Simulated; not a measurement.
# CH₃+ (singlet): correlated methods under varied settings at scale of all distances = 1.727

Aim: run CH₃+ (singlet) at one geometry under a spread of methods and options, and see what each costs and gives.

Method: the settings change from run to run; program: unnamed code, Gaussian basis.

13 further runs of the same task are left out: 1 for a mislabelled method, 9 that didn't finish, 3 set aside as unsound or not needed.

## Step 1: What is computed

The geometry derives from a PBE0/def2-TZVP stationary point (not a proven minimum). All distances are scaled together.

4 atoms, charge 1, spin multiplicity 1.

Atoms are counted from 1 here; the program's logs count them from 0.

No contacts short enough for the rule that draws bonds.

As a file:

```
C     0.00000    0.00000    0.00000
H     1.88787    0.02400   -0.00040
H    -0.96472    1.62294   -0.00484
H    -0.92315   -1.64694    0.00524
```

## Step 2: CCSDT on RHF/cc-pVDZ

in.yaml reads:

```yaml
crystal:
  periodic: [false, false, false]
  atoms:
    - {symbol: C, position_ang: [0.000000, 0.000000, 0.000000]}
    - {symbol: H, position_ang: [1.887874, 0.024001, -0.000403]}
    - {symbol: H, position_ang: [-0.964723, 1.622938, -0.004840]}
    - {symbol: H, position_ang: [-0.923151, -1.646939, 0.005243]}
basis:
  gaussian: {orbitals: cc-pVDZ}
total_charge: 1
magnetization: {spin_polarized: false}
correlation: {method: ccsdt, electrons: outside_noble_gas}
scf: {omitted_lower_state_checks: [cluster_reference]}
```

The run is started by

```sh
dft run in.yaml --threads 1 --pin off --events-out ev --progress --plain --max-ram 2393MiB
```

Standard output, cut to the lines that bear on the results:

```text
Functional definition: HF
  name "HF"
  cite "Fock, Z. Phys. 61, 126 (1930) doi:10.1007/BF01340294"
  parent pbe
[...]
512 factors; integrals over basis functions are off by at most 2.0e-7 eV
[...]
mean field -1056.70004364 eV, -38.8330103469 hartree, gradient 1.9e-6 eV, S^2 0.000000; 0 other end points of the search recorded, 0 dependent functions left out; unrestricted orbitals would lower it
1 core orbitals not correlated: weight in the atoms' cores, before any rotation towards them, 1.000 or more for the frozen orbitals, at most 0.000 for the correlated occupied ones
reference -1056.70004364 eV, -38.8330103469 hartree; 3, 3 occupied and 25, 25 virtual orbitals, 512 factors
second order -4.12086481 eV of doubles, -0.00000000 eV of singles
cycle   1  -4.66454073 eV  change   -5.4e-1 eV  update   1.1e-1
[...]
cycle  16  -5.54142977 eV  change   -1.4e-7 eV  update   1.7e-7
Total energy: -1062.24147341 eV, -39.0366541348 hartree
Checks for a lower state left out: cluster_reference
```

It took 0.63 s on 1 thread of Arm Neoverse V1, shared host.

From the report: correlation -5.5414 eV; T1 0.028; largest double amplitude 0.15.

## Step 3: MP2 on UHF/cc-pVDZ

Edit in.yaml of step 2 so:

```diff
@@ -10,4 +10,4 @@
 total_charge: 1
-magnetization: {spin_polarized: false}
-correlation: {method: ccsdt, electrons: outside_noble_gas}
-scf: {omitted_lower_state_checks: [cluster_reference]}
+magnetization: {spin_polarized: true, initial_magnetization: 0}
+correlation: {method: mp2, electrons: outside_noble_gas}
+output: {forces: true}
```

The command is unchanged.

Standard output, cut to the lines that bear on the results:

```text
Functional definition: HF
  name "HF"
  cite "Fock, Z. Phys. 61, 126 (1930) doi:10.1007/BF01340294"
  parent pbe
[...]
268 factors; integrals over basis functions are off by at most 9.5e-4 eV
[...]
mean field -1057.59699682 eV, -38.8659727681 hartree, gradient 1.1e-6 eV, S^2 1.247647; 14 other end points of the search recorded, 0 dependent functions left out
1 core orbitals not correlated: weight in the atoms' cores, before any rotation towards them, 1.000 or more for the frozen orbitals, at most 0.000 for the correlated occupied ones
reference -1057.59699682 eV, -38.8659727681 hartree; 3, 3 occupied and 25, 25 virtual orbitals, 268 factors
second order -2.09463036 eV of doubles, -0.00000000 eV of singles
[...]
Total energy: -1059.69162718 eV, -38.9429490142 hartree
Atom 0 at     0.000000     0.000000     0.000000 Å, force    -0.128542    -0.001634     0.000027 eV/Å
Atom 1 at     1.887874     0.024001    -0.000403 Å, force    -3.442861    -0.043769     0.000735 eV/Å
Atom 2 at    -0.964723     1.622938    -0.004840 Å, force     1.828071    -3.309891     0.009895 eV/Å
Atom 3 at    -0.923151    -1.646939     0.005243 Å, force     1.743332     3.355295    -0.010658 eV/Å
Dipole moment:     0.021251     0.000270    -0.000005 e Å
```

Wall time 0.39 s (1 thread of Arm Neoverse V1, shared host).

From the report: ⟨S²⟩ of the determinant 1.248 (pure singlet: 0.00). The determinant is far from a pure spin state, so its energy mixes those of several spin states (harmless only where they are near-degenerate, as at dissociation).

## Step 4: CCSDT on RHF/cc-pVDZ

Edit in.yaml of step 3 so:

```diff
@@ -10,4 +10,4 @@
 total_charge: 1
-magnetization: {spin_polarized: true, initial_magnetization: 0}
-correlation: {method: mp2, electrons: outside_noble_gas}
-output: {forces: true}
+magnetization: {spin_polarized: false}
+correlation: {method: ccsdt, electrons: valence}
+scf: {omitted_lower_state_checks: [cluster_reference]}
```

Launched as before.

Standard output, cut to the lines that bear on the results:

```text
Functional definition: HF
  name "HF"
  cite "Fock, Z. Phys. 61, 126 (1930) doi:10.1007/BF01340294"
  parent pbe
[...]
512 factors; integrals over basis functions are off by at most 2.0e-7 eV
[...]
mean field -1056.70004364 eV, -38.8330103469 hartree, gradient 1.9e-6 eV, S^2 0.000000; 0 other end points of the search recorded, 0 dependent functions left out; unrestricted orbitals would lower it
1 core orbitals not correlated: weight in the atoms' cores, before any rotation towards them, 1.000 or more for the frozen orbitals, at most 0.000 for the correlated occupied ones
reference -1056.70004364 eV, -38.8330103469 hartree; 3, 3 occupied and 25, 25 virtual orbitals, 512 factors
second order -4.12086481 eV of doubles, -0.00000000 eV of singles
cycle   1  -4.66454073 eV  change   -5.4e-1 eV  update   1.1e-1
[...]
cycle  16  -5.54142977 eV  change   -1.4e-7 eV  update   1.7e-7
Total energy: -1062.24147341 eV, -39.0366541348 hartree
Checks for a lower state left out: cluster_reference
```

Run time: 0.63 s. Hardware: 1 thread of Arm Neoverse V1, shared host.

From the report: correlation -5.5414 eV; T1 0.028; largest double amplitude 0.15.

## Step 5: MP2 on RHF/6-31++G**

Edit in.yaml of step 4 so:

```diff
@@ -8,6 +8,5 @@
 basis:
-  gaussian: {orbitals: cc-pVDZ}
+  gaussian: {orbitals: "6-31++G**"}
 total_charge: 1
 magnetization: {spin_polarized: false}
-correlation: {method: ccsdt, electrons: valence}
-scf: {omitted_lower_state_checks: [cluster_reference]}
+correlation: {method: mp2, electrons: all}
```

The command is unchanged.

Standard output:

```text
Functional definition: HF
  name "HF"
  cite "Fock, Z. Phys. 61, 126 (1930) doi:10.1007/BF01340294"
  parent pbe
  exchange = exact_x
  correlation = 0
332 factors; integrals over basis functions are off by at most 1.2e-3 eV
mean field evaluation 1: about -1055.6191 eV, gradient 1.6e1 eV
mean field evaluation 2: about -1055.6187 eV, gradient 1.6e1 eV
mean field evaluation 4: about -1056.4776 eV, gradient 8.5e-1 eV
mean field evaluation 8: about -1056.4820 eV, gradient 1.4e-4 eV
mean field evaluation 16: about -1052.2745 eV, gradient 2.1e1 eV
mean field -1056.48199076 eV, -38.8249970511 hartree, gradient 1.8e-6 eV, S^2 0.000000; 2 other end points of the search recorded, 0 dependent functions left out; unrestricted orbitals would lower it
mean field evaluation 32: about -1056.6657 eV, gradient 3.5e0 eV
reference -1056.48199076 eV, -38.8249970511 hartree; 4, 4 occupied and 33, 33 virtual orbitals, 332 factors
second order -4.16892744 eV of doubles, -0.00000000 eV of singles
Total energy: -1060.65091820 eV, -38.9782023089 hartree
```

Run time: 0.15 s. Hardware: 1 thread of Arm Neoverse V1, shared host.

## Step 6: NEVPT2(4,5)/cc-pVDZ

Edit in.yaml of step 5 so:

```diff
@@ -8,5 +8,5 @@
 basis:
-  gaussian: {orbitals: "6-31++G**"}
+  gaussian: {orbitals: cc-pVDZ}
 total_charge: 1
-magnetization: {spin_polarized: false}
-correlation: {method: mp2, electrons: all}
+correlation: {method: sc_nevpt2, electrons: valence, active_space: {window: {electrons: 4, orbitals: 5}, states: [{multiplicity: 1, weights: [1, 1, 1]}, {multiplicity: 3, weights: [1]}]}}
+output: {forces: true}
```

Launched as before.

Standard output, cut to the lines that bear on the results:

```text
Functional definition: HF
  name "HF"
  cite "Fock, Z. Phys. 61, 126 (1930) doi:10.1007/BF01340294"
  parent pbe
[...]
512 factors; integrals over basis functions are off by at most 2.0e-7 eV
[...]
mean field -1056.70004364 eV, -38.8330103469 hartree, gradient 1.9e-6 eV, S^2 0.000000; 0 other end points of the search recorded, 0 dependent functions left out; unrestricted orbitals would lower it
reference -1056.70004364 eV, -38.8330103469 hartree; 4, 4 occupied and 25, 25 virtual orbitals, 512 factors
state -1058.34395108 eV, -38.8934228310 hartree
state -1056.66296186 eV, -38.8316476166 hartree
state -1056.62996810 eV, -38.8304351183 hartree
state -1058.34395108 eV, -38.8934228310 hartree; corrected -1060.87404103 eV, -38.9864019215 hartree
state -1056.66296186 eV, -38.8316476166 hartree; corrected -1059.06840759 eV, -38.9200461164 hartree
state -1056.62996810 eV, -38.8304351183 hartree; corrected -1059.28136756 eV, -38.9278722510 hartree
state -1057.26102857 eV, -38.8536261626 hartree
state -1057.26102857 eV, -38.8536261626 hartree; corrected -1059.61136934 eV, -38.9399995928 hartree
[...]
WARN: the results are in doubt because the forces break the atoms' symmetry
Total energy: -1059.70879638 eV, -38.9435799704 hartree
Atom 0 at     0.000000     0.000000     0.000000 Å, force    -0.228543    -0.407756     0.001298 eV/Å
Atom 1 at     1.887874     0.024001    -0.000403 Å, force    -3.023362    -0.073349     0.000753 eV/Å
Atom 2 at    -0.964723     1.622938    -0.004840 Å, force     1.515180    -2.617285     0.007812 eV/Å
Atom 3 at    -0.923151    -1.646939     0.005243 Å, force     1.736725     3.098389    -0.009864 eV/Å
Dipole moment:    -0.087754    -0.156559     0.000498 e Å
In doubt: the forces break the atoms' symmetry
```

It took 1.2 s on 1 thread of Arm Neoverse V1, shared host.

From the report: 52 determinants; active occupations (of the averaged states) 1.50, 1.34, 0.75, 0.33, 0.08. The program marks this result as in doubt; its last lines say why.

## Step 7: BCCD(T)/STO-3G

in.yaml reads:

```yaml
crystal:
  periodic: [false, false, false]
  atoms:
    - {symbol: C, position_ang: [0.000000, 0.000000, 0.000000]}
    - {symbol: H, position_ang: [1.887874, 0.024001, -0.000403]}
    - {symbol: H, position_ang: [-0.964723, 1.622938, -0.004840]}
    - {symbol: H, position_ang: [-0.923151, -1.646939, 0.005243]}
basis:
  gaussian: {orbitals: STO-3G}
total_charge: 1
magnetization: {spin_polarized: true, initial_magnetization: 0}
hamiltonian: {xc: {name: B3LYP}}
correlation: {method: bccd_t, electrons: all}
accuracy: high
output: {forces: true}
```

The command is unchanged.

Standard output, cut to the lines that bear on the results:

```text
Functional definition: B3LYP
  name "B3LYP"
  cite "Stephens, Devlin, Chabalowski & Frisch, J. Phys. Chem. 98, 11623 (1994) doi:10.1021/j100096a001"
  cite "Becke, Phys. Rev. A 38, 3098 (1988) doi:10.1103/PhysRevA.38.3098"
  cite "Lee, Yang & Parr, Phys. Rev. B 37, 785 (1988) doi:10.1103/PhysRevB.37.785"
  cite "Vosko, Wilk & Nusair, Can. J. Phys. 58, 1200 (1980) doi:10.1139/p80-159"
[...]
108 factors; integrals over basis functions are off by at most 5.9e-9 eV
[...]
mean field -1051.51525788 eV, -38.6424729844 hartree, gradient 3.0e-8 eV, S^2 0.166235; 8 other end points of the search recorded, 0 dependent functions left out
reference -1041.99624245 eV, -38.2926556198 hartree; 4, 4 occupied and 4, 4 virtual orbitals, 108 factors
second order -3.08723430 eV of doubles, -0.09966348 eV of singles
cycle   1  -4.04790686 eV  change   -8.5e-1 eV  update   1.2e-1
[...]
cycle  41  -4.92383180 eV  change   2.7e-10 eV  update  4.7e-10
perturbative correction -0.18635147 eV, -0.0068482902 hartree
WARN: the results are in doubt because among natural orbitals full CI differs from the method by -0.118 eV
[...]
Total energy: -1047.10642573 eV, -38.4804513913 hartree
Atom 0 at     0.000000     0.000000     0.000000 Å, force    -0.000004    -0.000000     0.000000 eV/Å
Atom 1 at     1.887874     0.024001    -0.000403 Å, force    -4.195625    -0.053339     0.000896 eV/Å
Atom 2 at    -0.964723     1.622938    -0.004840 Å, force     2.144010    -3.606833     0.010756 eV/Å
Atom 3 at    -0.923151    -1.646939     0.005243 Å, force     2.051619     3.660172    -0.011652 eV/Å
Dipole moment:    -0.000000    -0.000000     0.000000 e Å
In doubt: among natural orbitals full CI differs from the method by -0.118 eV
```

Run time: 2.9 s. Hardware: 1 thread of Arm Neoverse V1, shared host.

From the report: ⟨S²⟩ of the determinant 0.166 (pure singlet: 0.00); correlation -5.1102 eV; largest double amplitude 0.19. Mind the lines of doubt at the end of the log.

## Step 8: BCCD on UHF/def2-TZVP

Edit in.yaml of step 7 so:

```diff
@@ -8,8 +8,5 @@
 basis:
-  gaussian: {orbitals: STO-3G}
+  gaussian: {orbitals: def2-TZVP}
 total_charge: 1
 magnetization: {spin_polarized: true, initial_magnetization: 0}
-hamiltonian: {xc: {name: B3LYP}}
-correlation: {method: bccd_t, electrons: all}
-accuracy: high
-output: {forces: true}
+correlation: {method: bccd, electrons: outside_noble_gas}
```

The command is unchanged.

Standard output, cut to the lines that bear on the results:

```text
Functional definition: HF
  name "HF"
  cite "Fock, Z. Phys. 61, 126 (1930) doi:10.1007/BF01340294"
  parent pbe
[...]
349 factors; integrals over basis functions are off by at most 5.3e-4 eV
[...]
mean field -1057.82346148 eV, -38.8742951908 hartree, gradient 1.7e-6 eV, S^2 1.268240; 18 other end points of the search recorded, 0 dependent functions left out
determinant -1057.82346148 eV, -38.8742951908 hartree, with singles and doubles -1062.40409872 eV, -39.0426305045 hartree
determinant -1057.46265693 eV, -38.8610358683 hartree, with singles and doubles -1060.56104574 eV, -38.9748995567 hartree
determinant -1057.27675299 eV, -38.8542040246 hartree, with singles and doubles -1062.50894372 eV, -39.0464834873 hartree
determinant -1056.68216944 eV, -38.8323534822 hartree, with singles and doubles -1060.62095537 eV, -38.9771011950 hartree
determinant -1055.22797268 eV, -38.7789127369 hartree, with singles and doubles -1058.26478077 eV, -38.8905133758 hartree
determinant -1057.82346148 eV, -38.8742951908 hartree, with singles and doubles -1062.44363330 eV, -39.0440833737 hartree
determinant -1057.27675299 eV, -38.8542040246 hartree, with singles and doubles -1062.48110733 eV, -39.0454605188 hartree
[...]
1 core orbitals not correlated: weight in the atoms' cores, before any rotation towards them, 1.000 or more for the frozen orbitals, at most 0.000 for the correlated occupied ones
reference -1057.27675299 eV, -38.8542040246 hartree; 3, 3 occupied and 45, 45 virtual orbitals, 349 factors
second order -3.05464484 eV of doubles, -0.00000000 eV of singles
cycle   1  -5.39366564 eV  change   -1.9e-1 eV  update   8.5e-2
[...]
cycle  14  -5.25571587 eV  change   -5.4e-7 eV  update   1.8e-6
WARN: the results are in doubt because among natural orbitals full CI differs from the method by -0.187 eV
Total energy: -1062.53246887 eV, -39.0473480206 hartree
In doubt: among natural orbitals full CI differs from the method by -0.187 eV
```

It took 4.5 s on 1 thread of Arm Neoverse V1, shared host.

From the report: ⟨S²⟩ of the determinant 0.899 (pure singlet: 0.00); correlation -5.2557 eV; largest double amplitude 0.13. The determinant is far from a pure spin state, so its energy mixes those of several spin states (harmless only where they are near-degenerate, as at dissociation). The program marks this result as in doubt; its last lines say why.

## Step 9: CCSDT(Q)/B/aug-cc-pVDZ

Edit in.yaml of step 8 so:

```diff
@@ -8,5 +8,7 @@
 basis:
-  gaussian: {orbitals: def2-TZVP}
+  gaussian: {orbitals: aug-cc-pVDZ}
 total_charge: 1
-magnetization: {spin_polarized: true, initial_magnetization: 0}
-correlation: {method: bccd, electrons: outside_noble_gas}
+magnetization: {spin_polarized: false}
+hamiltonian: {xc: {name: PBE}}
+correlation: {method: ccsdt_q_b, electrons: valence}
+scf: {lower_state_search: full}
```

Launched as before.

Standard output, cut to the lines that bear on the results:

```text
Functional definition: PBE
  name "PBE"
  cite "Perdew, Burke & Ernzerhof, Phys. Rev. Lett. 77, 3865 (1996) doi:10.1103/PhysRevLett.77.3865"
  parent pbe
[...]
834 factors; integrals over basis functions are off by at most 2.3e-7 eV
[...]
mean field -1063.86486358 eV, -39.0963126229 hartree, gradient 1.4e-7 eV, S^2 0.000000; 0 other end points of the search recorded, 0 dependent functions left out
1 core orbitals not correlated: weight in the atoms' cores, before any rotation towards them, 1.000 or more for the frozen orbitals, at most 0.000 for the correlated occupied ones
reference -1056.30931162 eV, -38.8186512098 hartree; 3, 3 occupied and 46, 46 virtual orbitals, 834 factors
second order -4.63192569 eV of doubles, -0.35922391 eV of singles
cycle   1  -5.31822804 eV  change   -3.4e-1 eV  update   1.0e-1
[...]
cycle  17  -6.13942666 eV  change   -1.2e-7 eV  update   1.3e-7
perturbative correction -0.02673203 eV, -0.0009823839 hartree
Total energy: -1062.47547031 eV, -39.0452533622 hartree
```

Wall time 7 s (1 thread of Arm Neoverse V1, shared host).

From the report: correlation -6.1662 eV; T1 0.021; largest double amplitude 0.14. The orbitals are Kohn-Sham ones, so correlation energy and T1 don't compare with those on Hartree-Fock orbitals.

## Step 10: All runs side by side

Where basis and cores are those of an earlier FCI/cc-pVDZ run (-1062.2692 eV), and the state is the same kind, the miss against it is given. † marks a result that the program doubts.

```
                                         level         correlated  functions  energy (eV)  from FCI (meV)    time
                          CCSDT on RHF/cc-pVDZ  outside noble gas         29   -1062.2415            27.7  0.63 s
                            MP2 on UHF/cc-pVDZ  outside noble gas         29   -1059.6916          2577.6  0.39 s
                          CCSDT on RHF/cc-pVDZ            valence         29   -1062.2415            27.7  0.63 s
                          MP2 on RHF/6-31++G**                all         37   -1060.6509                  0.15 s
NEVPT2(4,5)/cc-pVDZ (mean of several states) †            valence         29   -1059.7088                   1.2 s
          BCCD(T)/STO-3G (on B3LYP orbitals) †                all          8   -1047.1064                   2.9 s
                       BCCD on UHF/def2-TZVP †  outside noble gas         49   -1062.5325                   4.5 s
      CCSDT(Q)/B/aug-cc-pVDZ (on PBE orbitals)            valence         50   -1062.4755                     7 s
```

## Step 11: What came out

| quantity | value |
| --- | --- |
| runs | 8 |
| quickest | MP2 on RHF/6-31++G**, 0.15 s |
| slowest | CCSDT(Q)/B/aug-cc-pVDZ (on PBE orbitals), 7 s |

What this shows: Total energies in different bases, with other cores or another treatment of relativity can't be set against each other. CCSDT(Q)/B/aug-cc-pVDZ (on PBE orbitals) took 47 times as long as MP2 on RHF/6-31++G**; the jobs differ in more than the method. Among the correlated runs with a miss given, it spans +28 to +2578 meV.
